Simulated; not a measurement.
# SiH3+ (singlet): correlated methods under varied settings at distance Si1–H3 = 1.839 Å

What do other methods and options give for SiH3+ (singlet) at this geometry, and how long do they take?

Method: the settings change from run to run; program: unnamed code, Gaussian basis.

26 further runs of the same task are left out: 6 for a known fault of the program, 1 for a mislabelled method, 15 that didn't finish, 4 set aside as unsound or not needed.

### 1 What is computed

The geometry derives from a PBE0/def2-TZVP stationary point (not a proven minimum). One bond is set to the value named and the two fragments are kept rigid.

4 atoms, charge 1, spin multiplicity 1.

Atoms are counted from 1 here; the program's logs count them from 0.

Bond lengths: Si1–H2 1.472 Å, Si1–H4 1.472 Å. Angles: H2–Si1–H4 120.0°.

Geometry (Å):

```xyz
4

Si    0.0060   -0.0102    0.0000
H     1.4780    0.0040   -0.0001
H    -0.9288    1.5734   -0.0036
H    -0.7176   -1.2921    0.0030
```

### 2 BCCD on UHF/cc-pVDZ

in.yaml

```yaml
crystal:
  periodic: [false, false, false]
  atoms:
    - {symbol: Si, position_ang: [0.006044, -0.010239, 0.000023]}
    - {symbol: H, position_ang: [1.477987, 0.003989, -0.000073]}
    - {symbol: H, position_ang: [-0.928807, 1.573415, -0.003606]}
    - {symbol: H, position_ang: [-0.717605, -1.292090, 0.003024]}
basis:
  gaussian: {orbitals: cc-pVDZ, fitting: {mean_field: def2-universal-jkfit}}
total_charge: 1
magnetization: {spin_polarized: true, initial_magnetization: 0}
correlation: {method: bccd, electrons: valence}
accuracy: high
scf: {lower_state_search: light}
```

On the command line:

```bash
$ dft run in.yaml --threads 1 --pin off --events-out ev --progress --plain --max-ram 2393MiB
```

Output, cut to the lines that bear on the results:

```text
Functional definition: HF
  name "HF"
  cite "Fock, Z. Phys. 61, 126 (1930) doi:10.1007/BF01340294"
  parent pbe
[...]
182 factors; integrals over basis functions are off by at most 4.7e-1 eV
[...]
mean field -7899.81100722 eV, -290.3126998311 hartree, gradient 2.6e-8 eV, S^2 0.000000; 0 other end points of the search recorded, 0 dependent functions left out
5 core orbitals not correlated: weight in the atoms' cores, before any rotation towards them, 1.000 or more for the frozen orbitals, at most 0.000 for the correlated occupied ones
reference -7899.81100722 eV, -290.3126998311 hartree; 3, 3 occupied and 25, 25 virtual orbitals, 182 factors
second order -2.33434558 eV of doubles, -0.00000000 eV of singles
cycle   1  -2.85389043 eV  change   -5.2e-1 eV  update   5.7e-2
[...]
cycle  20  -3.07380019 eV  change   2.6e-10 eV  update  8.8e-11
Total energy: -7902.88480741 eV, -290.4256599046 hartree
```

It took 0.96 s on 1 thread of Intel Xeon Platinum 8259CL at 2.50GHz, shared host.

From the report: ⟨S²⟩ of the determinant 0.000 (pure singlet: 0.00); correlation -3.0738 eV; largest double amplitude 0.11.

### 3 CASSCF(6,6)/cc-pVDZ

in.yaml

```yaml
crystal:
  periodic: [false, false, false]
  atoms:
    - {symbol: Si, position_ang: [0.006044, -0.010239, 0.000023]}
    - {symbol: H, position_ang: [1.477987, 0.003989, -0.000073]}
    - {symbol: H, position_ang: [-0.928807, 1.573415, -0.003606]}
    - {symbol: H, position_ang: [-0.717605, -1.292090, 0.003024]}
basis:
  gaussian: {orbitals: cc-pVDZ}
total_charge: 1
correlation: {active_space: {window: {electrons: 6, orbitals: 6}}}
scf: {lower_state_search: off}
```

Launched as before.

Output:

```text
Functional definition: HF
  name "HF"
  cite "Fock, Z. Phys. 61, 126 (1930) doi:10.1007/BF01340294"
  parent pbe
  exchange = exact_x
  correlation = 0
these checks for a lower state are left out or cut short: stability, starts, cluster_reference, orbital_swaps, neighbouring_geometries, increment
313 factors; integrals over basis functions are off by at most 1.9e-3 eV
mean field evaluation 1: about -7899.4958 eV, gradient 7.6e0 eV
mean field evaluation 2: about -7899.4950 eV, gradient 7.6e0 eV
mean field evaluation 4: about -7899.8102 eV, gradient 1.9e-1 eV
mean field evaluation 8: about -7899.8101 eV, gradient 1.8e-5 eV
mean field -7899.81011172 eV, -290.3126669221 hartree, gradient 2.4e-6 eV, S^2 0.000000; 0 other end points of the search recorded, 0 dependent functions left out
reference -7899.81011172 eV, -290.3126669221 hartree; 8, 8 occupied and 25, 25 virtual orbitals, 313 factors
state -7901.27166045 eV, -290.3663778473 hartree
Total energy: -7901.27166045 eV, -290.3663778473 hartree
Checks for a lower state left out: stability, starts, cluster_reference, orbital_swaps, neighbouring_geometries, increment
```

It took 0.57 s on 1 thread of Intel Xeon Platinum 8259CL at 2.50GHz, shared host.

From the report: 400 determinants; active occupations 1.98, 1.97, 1.94, 0.06, 0.02, 0.02.

### 4 CCSDT(Q)/B on RHF/cc-pVDZ

in.yaml: that of step 3 with these lines changed.

```diff
@@ -10,3 +10,5 @@
 total_charge: 1
-correlation: {active_space: {window: {electrons: 6, orbitals: 6}}}
+magnetization: {spin_polarized: false}
+hamiltonian: {pseudopotentials: {relativity: scalar}}
+correlation: {method: ccsdt_q_b, electrons: valence, diis_vectors: 4}
 scf: {lower_state_search: off}
```

The command is unchanged.

Output, cut to the lines that bear on the results:

```text
Functional definition: HF
  name "HF"
  cite "Fock, Z. Phys. 61, 126 (1930) doi:10.1007/BF01340294"
  parent pbe
[...]
612 factors; integrals over basis functions are off by at most 1.9e-7 eV
[...]
mean field -7914.56744240 eV, -290.8549888217 hartree, gradient 2.5e-6 eV, S^2 0.000000; 0 other end points of the search recorded, 0 dependent functions left out
5 core orbitals not correlated: weight in the atoms' cores, before any rotation towards them, 1.000 or more for the frozen orbitals, at most 0.000 for the correlated occupied ones
reference -7914.56744240 eV, -290.8549888217 hartree; 3, 3 occupied and 25, 25 virtual orbitals, 612 factors
second order -2.34618992 eV of doubles, -0.00000000 eV of singles
cycle   1  -2.85594872 eV  change   -5.1e-1 eV  update   5.9e-2
[...]
cycle  13  -3.15175530 eV  change   -2.9e-8 eV  update   3.1e-7
perturbative correction -0.00167240 eV, -0.0000614596 hartree
Total energy: -7917.72087010 eV, -290.9708751521 hartree
Relativity: scalar
Checks for a lower state left out: stability, starts, cluster_reference, orbital_swaps, neighbouring_geometries, increment
```

It took 1.5 s on 1 thread of Intel Xeon Platinum 8259CL at 2.50GHz, shared host.

From the report: correlation -3.1534 eV; T1 0.011; largest double amplitude 0.12.

### 5 NEVPT2(4,3)/6-31++G**

in.yaml

```yaml
crystal:
  periodic: [false, false, false]
  atoms:
    - {symbol: Si, position_ang: [0.006044, -0.010239, 0.000023]}
    - {symbol: H, position_ang: [1.477987, 0.003989, -0.000073]}
    - {symbol: H, position_ang: [-0.928807, 1.573415, -0.003606]}
    - {symbol: H, position_ang: [-0.717605, -1.292090, 0.003024]}
basis:
  gaussian: {orbitals: "6-31++G**"}
total_charge: 1
correlation: {method: sc_nevpt2, electrons: valence, active_space: {window: {electrons: 4, orbitals: 3}, states: [{multiplicity: 1, weights: [1, 0.5, 1, 0.5]}, {multiplicity: 3, weights: [1]}], root: 0}}
scf: {lower_state_search: off}
```

Same command.

Output, cut to the lines that bear on the results:

```text
Functional definition: HF
  name "HF"
  cite "Fock, Z. Phys. 61, 126 (1930) doi:10.1007/BF01340294"
  parent pbe
[...]
657 factors; integrals over basis functions are off by at most 2.1e-7 eV
[...]
mean field -7899.39215958 eV, -290.2973074644 hartree, gradient 2.7e-6 eV, S^2 0.000000; 0 other end points of the search recorded, 0 dependent functions left out
reference -7899.39215958 eV, -290.2973074644 hartree; 8, 8 occupied and 33, 33 virtual orbitals, 657 factors
state -7899.25707564 eV, -290.2923432212 hartree
state -7894.22655690 eV, -290.1074750670 hartree
state -7892.53242869 eV, -290.0452170037 hartree
state -7887.03774328 eV, -289.8432910395 hartree
state -7899.25707564 eV, -290.2923432212 hartree; corrected -7901.46117251 eV, -290.3733422869 hartree
state -7894.22655690 eV, -290.1074750670 hartree; corrected -7896.92583687 eV, -290.2066717764 hartree
state -7892.53242869 eV, -290.0452170037 hartree; corrected -7895.65354078 eV, -290.1599157573 hartree
state -7887.03774328 eV, -289.8432910395 hartree; corrected -7889.92616673 eV, -289.9494386434 hartree
state -7894.97987459 eV, -290.1351589817 hartree
state -7894.97987459 eV, -290.1351589817 hartree; corrected -7897.23938419 eV, -290.2181944280 hartree
Total energy: -7901.46117251 eV, -290.3733422869 hartree
Checks for a lower state left out: stability, starts, cluster_reference, orbital_swaps, neighbouring_geometries, increment
```

It took 0.69 s on 1 thread of Intel Xeon Platinum 8259CL at 2.50GHz, shared host.

From the report: 3 determinants; active occupations (of the averaged states) 1.62, 1.50, 0.88.

### 6 BCCD on UHF/def2-SVP

in.yaml

```yaml
crystal:
  periodic: [false, false, false]
  atoms:
    - {symbol: Si, position_ang: [0.006044, -0.010239, 0.000023]}
    - {symbol: H, position_ang: [1.477987, 0.003989, -0.000073]}
    - {symbol: H, position_ang: [-0.928807, 1.573415, -0.003606]}
    - {symbol: H, position_ang: [-0.717605, -1.292090, 0.003024]}
basis:
  gaussian: {orbitals: def2-SVP}
total_charge: 1
magnetization: {spin_polarized: true, initial_magnetization: 0}
correlation: {method: bccd, electrons: outside_noble_gas}
output: {forces: true}
```

Same command.

Output, cut to the lines that bear on the results:

```text
Functional definition: HF
  name "HF"
  cite "Fock, Z. Phys. 61, 126 (1930) doi:10.1007/BF01340294"
  parent pbe
[...]
323 factors; integrals over basis functions are off by at most 1.9e-3 eV
[...]
mean field -7897.26822493 eV, -290.2192543054 hartree, gradient 7.2e-7 eV, S^2 0.000000; 0 other end points of the search recorded, 0 dependent functions left out
5 core orbitals not correlated: weight in the atoms' cores, before any rotation towards them, 1.000 or more for the frozen orbitals, at most 0.000 for the correlated occupied ones
reference -7897.26822493 eV, -290.2192543054 hartree; 3, 3 occupied and 25, 25 virtual orbitals, 323 factors
second order -2.34857079 eV of doubles, -0.00000000 eV of singles
cycle   1  -2.85059956 eV  change   -5.0e-1 eV  update   5.5e-2
[...]
cycle  10  -3.06300092 eV  change   -9.0e-7 eV  update   6.0e-7
[...]
Total energy: -7900.33122585 eV, -290.3318175131 hartree
Atom 0 at     0.006044    -0.010239     0.000023 Å, force    -1.701415     2.882226    -0.006605 eV/Å
Atom 1 at     1.477987     0.003989    -0.000073 Å, force    -0.053481     0.028794    -0.000064 eV/Å
Atom 2 at    -0.928807     1.573415    -0.003606 Å, force     1.754265    -2.971756     0.006810 eV/Å
Atom 3 at    -0.717605    -1.292090     0.003024 Å, force     0.000630     0.060736    -0.000141 eV/Å
Dipole moment:    -0.006320     0.010706    -0.000025 e Å
```

Run time: 1.7 s. Hardware: 1 thread of Intel Xeon Platinum 8259CL at 2.50GHz, shared host.

From the report: ⟨S²⟩ of the determinant 0.000 (pure singlet: 0.00); correlation -3.0630 eV; largest double amplitude 0.11.

### 7 BCCD(T) on RHF/cc-pVDZ

in.yaml: that of step 6 with these lines changed.

```diff
@@ -8,6 +8,6 @@
 basis:
-  gaussian: {orbitals: def2-SVP}
+  gaussian: {orbitals: cc-pVDZ}
 total_charge: 1
-magnetization: {spin_polarized: true, initial_magnetization: 0}
-correlation: {method: bccd, electrons: outside_noble_gas}
-output: {forces: true}
+magnetization: {spin_polarized: false}
+correlation: {method: bccd_t, electrons: outside_noble_gas}
+accuracy: high
```

Same command.

Output, cut to the lines that bear on the results:

```text
Functional definition: HF
  name "HF"
  cite "Fock, Z. Phys. 61, 126 (1930) doi:10.1007/BF01340294"
  parent pbe
[...]
675 factors; integrals over basis functions are off by at most 3.8e-9 eV
[...]
mean field -7899.81011941 eV, -290.3126672046 hartree, gradient 1.6e-8 eV, S^2 0.000000; 0 other end points of the search recorded, 0 dependent functions left out
5 core orbitals not correlated: weight in the atoms' cores, before any rotation towards them, 1.000 or more for the frozen orbitals, at most 0.000 for the correlated occupied ones
reference -7899.81011941 eV, -290.3126672046 hartree; 3, 3 occupied and 25, 25 virtual orbitals, 675 factors
second order -2.34398087 eV of doubles, -0.00000000 eV of singles
cycle   1  -2.85927757 eV  change   -5.2e-1 eV  update   5.6e-2
[...]
cycle  20  -3.07742809 eV  change  -5.1e-10 eV  update  2.4e-10
perturbative correction -0.05453975 eV, -0.0020042987 hartree
Total energy: -7902.94208724 eV, -290.4277648997 hartree
```

It took 1.2 s on 1 thread of Intel Xeon Platinum 8259CL at 2.50GHz, shared host.

From the report: correlation -3.1320 eV; largest double amplitude 0.11.

### 8 The runs in one table

Where basis and cores are those of an earlier FCI/cc-pVDZ run (-7902.9608 eV), and the state is the same kind, the miss against it is given.

| level | correlated | functions | energy (eV) | from FCI (meV) | time |
| --- | --- | --- | --- | --- | --- |
| BCCD on UHF/cc-pVDZ | valence | 33 | -7902.8848 | 76.0 | 0.96 s |
| CASSCF(6,6)/cc-pVDZ |  | 33 | -7901.2717 | 1689.1 | 0.57 s |
| CCSDT(Q)/B on RHF/cc-pVDZ (relativity set) | valence | 33 | -7917.7209 |  | 1.5 s |
| NEVPT2(4,3)/6-31++G** (lowest root of an average) | valence | 41 | -7901.4612 |  | 0.69 s |
| BCCD on UHF/def2-SVP | outside noble gas | 33 | -7900.3312 |  | 1.7 s |
| BCCD(T) on RHF/cc-pVDZ | outside noble gas | 33 | -7902.9421 | 18.7 | 1.2 s |

### 9 Summary of results

```
quantity                        value
    runs                            6
quickest  CASSCF(6,6)/cc-pVDZ, 0.57 s
 slowest  BCCD on UHF/def2-SVP, 1.7 s
```

What this shows: Total energies in different bases, with other cores or another treatment of relativity can't be set against each other. BCCD on UHF/def2-SVP took 3 times as long as CASSCF(6,6)/cc-pVDZ; the jobs differ in more than the method. Among the correlated runs with a miss given, it spans +19 to +76 meV. Hartree-Fock, CASSCF and CASCI lack dynamic correlation by design.
